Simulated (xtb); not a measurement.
xtb input (GFN1-xTB):

```bash
xtb mol.xyz --gfn 1 --sp --chrg 0 --uhf 0
```
mol.xyz:
```
3

N     -0.00000000    -0.00000000    -1.19434265
N     -0.00000000    -0.00000000    -0.07337328
O      0.00000000     0.00000000     1.10925144
```

Output:

```
           -------------------------------------------------
          |                Calculation Setup                |
           -------------------------------------------------

           -------------------------------------------------
          |                 G F N 1 - x T B                 |
           -------------------------------------------------

        Reference                      10.1021/acs.jctc.7b00118
      * Hamiltonian:
        H0-scaling (s, p, d)           1.850000    2.250000    2.000000
        zeta-weighting                 0.000000
      * Dispersion:
        s8                             2.400000
        a1                             0.630000
        a2                             5.000000
        s9                             0.000000
      * Repulsion:
        kExp                           1.500000
        rExp                           1.000000
      * Coulomb:
        alpha                          2.000000
        third order                    atomic
        anisotropic                    false
      * Halogen bond correction:
        rad-scale                      1.300000
        damping                        0.440000

          ...................................................
          :                      SETUP                      :
          :.................................................:
          :  # basis functions                  12          :
          :  # atomic orbitals                  12          :
          :  # shells                            6          :
          :  # electrons                        16          :
          :  # halogen bonds                     0          :
          :  max. iterations                   250          :
          :  Hamiltonian                  GFN1-xTB          :
          :  restarted?                      false          :
          :  GBSA solvation                  false          :
          :  PC potential                    false          :
          :  electronic temp.          300.0000000     K    :
          :  accuracy                    1.0000000          :
          :  -> integral cutoff          0.2500000E+02      :
          :  -> integral neglect         0.1000000E-07      :
          :  -> SCF convergence          0.1000000E-05 Eh   :
          :  -> wf. convergence          0.2000000E-04 e    :
          :  Broyden damping             0.4000000          :
          :  net charge                          0          :
          :  unpaired electrons                  0          :
          ...................................................

 iter      E             dE          RMSdq      gap      omega  full diag
   1    -11.0043688 -0.110044E+02  0.888E+00    7.19       0.0  T
   2    -11.0828344 -0.784656E-01  0.385E+00    6.33       1.0  T
   3    -11.0832031 -0.368664E-03  0.188E+00    6.24       1.0  T
   4    -11.0823744  0.828674E-03  0.616E-01    6.24       1.0  T
   5    -11.0834757 -0.110133E-02  0.443E-02    6.26       1.3  T
   6    -11.0834839 -0.822116E-05  0.241E-03    6.25      23.9  T
   7    -11.0834840 -0.216048E-07  0.619E-04    6.25      93.3  T
   8    -11.0834840 -0.160845E-08  0.220E-05    6.25    2618.9  T
   9    -11.0834840 -0.198952E-11  0.301E-07    6.25  100000.0  T

   *** convergence criteria satisfied after 9 iterations ***

         #    Occupation            Energy/Eh            Energy/eV
      -------------------------------------------------------------
         1        2.0000           -0.9380762             -25.5264
         2        2.0000           -0.8670984             -23.5949
         3        2.0000           -0.7037710             -19.1506
         4        2.0000           -0.6843881             -18.6231
         5        2.0000           -0.6843881             -18.6231
         6        2.0000           -0.6011938             -16.3593
         7        2.0000           -0.5273505             -14.3499
         8        2.0000           -0.5273505             -14.3499 (HOMO)
         9                         -0.2976278              -8.0989 (LUMO)
        10                         -0.2976278              -8.0989
        11                          0.2462376               6.7005
        12                          1.1048520              30.0646
      -------------------------------------------------------------
                  HL-Gap            0.2297227 Eh            6.2511 eV
             Fermi-level           -0.4124891 Eh          -11.2244 eV

 SCC (total)                   0 d,  0 h,  0 min,  0.002 sec
 SCC setup                      ...        0 min,  0.000 sec (  3.493%)
 Dispersion                     ...        0 min,  0.000 sec (  1.391%)
 classical contributions        ...        0 min,  0.000 sec (  0.541%)
 integral evaluation            ...        0 min,  0.000 sec ( 19.857%)
 iterations                     ...        0 min,  0.001 sec ( 42.975%)
 molecular gradient             ...        0 min,  0.000 sec ( 25.739%)
 printout                       ...        0 min,  0.000 sec (  5.636%)

         :::::::::::::::::::::::::::::::::::::::::::::::::::::
         ::                     SUMMARY                     ::
         :::::::::::::::::::::::::::::::::::::::::::::::::::::
         :: total energy             -10.989129608566 Eh    ::
         :: gradient norm              0.059286851014 Eh/a0 ::
         :: HOMO-LUMO gap              6.251072106747 eV    ::
         ::.................................................::
         :: SCC energy               -11.083483952240 Eh    ::
         :: -> electrostatic           0.035669483801 Eh    ::
         :: repulsion energy           0.094744945834 Eh    ::
         :: dispersion energy         -0.000390602160 Eh    ::
         :: halogen bond corr.         0.000000000000 Eh    ::
         :: add. restraining           0.000000000000 Eh    ::
         :: total charge               0.000000000000 e     ::
         :::::::::::::::::::::::::::::::::::::::::::::::::::::

           -------------------------------------------------
          |                Property Printout                |
           -------------------------------------------------

    * Orbital Energies and Occupations

         #    Occupation            Energy/Eh            Energy/eV
      -------------------------------------------------------------
         1        2.0000           -0.9380762             -25.5264
         2        2.0000           -0.8670984             -23.5949
         3        2.0000           -0.7037710             -19.1506
         4        2.0000           -0.6843881             -18.6231
         5        2.0000           -0.6843881             -18.6231
         6        2.0000           -0.6011938             -16.3593
         7        2.0000           -0.5273505             -14.3499
         8        2.0000           -0.5273505             -14.3499 (HOMO)
         9                         -0.2976278              -8.0989 (LUMO)
        10                         -0.2976278              -8.0989
        11                          0.2462376               6.7005
        12                          1.1048520              30.0646
      -------------------------------------------------------------
                  HL-Gap            0.2297227 Eh            6.2511 eV
             Fermi-level           -0.4124891 Eh          -11.2244 eV

  Mulliken/CM5 charges         n(s)   n(p)   n(d)
     1N    -0.21185 -0.21511   1.633  3.579  0.000
     2N     0.58590  0.53355   1.282  3.133  0.000
     3O    -0.37405 -0.31843   1.724  4.650  0.000

Wiberg/Mayer (AO) data.
largest (>0.10) Wiberg bond orders for each atom

 ---------------------------------------------------------------------------
     #   Z sym  total        # sym  WBO       # sym  WBO       # sym  WBO
Note: The following floating-point exceptions are signalling: IEEE_DENORMAL
normal termination of xtb
 ---------------------------------------------------------------------------
     1   7 N    2.918 --     2 N    2.403     3 O    0.516
     2   7 N    3.891 --     1 N    2.403     3 O    1.488
     3   8 O    2.003 --     2 N    1.488     1 N    0.516
 ---------------------------------------------------------------------------

Topologies differ in total number of bonds
Writing topology from bond orders to xtbtopo.mol

 dipole moment from electron density (au)
     X       Y       Z
  -0.0000   0.0000  -0.1795  total (Debye):    0.456

           -------------------------------------------------
          | TOTAL ENERGY              -10.989129608566 Eh   |
          | GRADIENT NORM               0.059286851014 Eh/α |
          | HOMO-LUMO GAP               6.251072106747 eV   |
           -------------------------------------------------

------------------------------------------------------------------------
------------------------------------------------------------------------
 total:
 SCF:
```
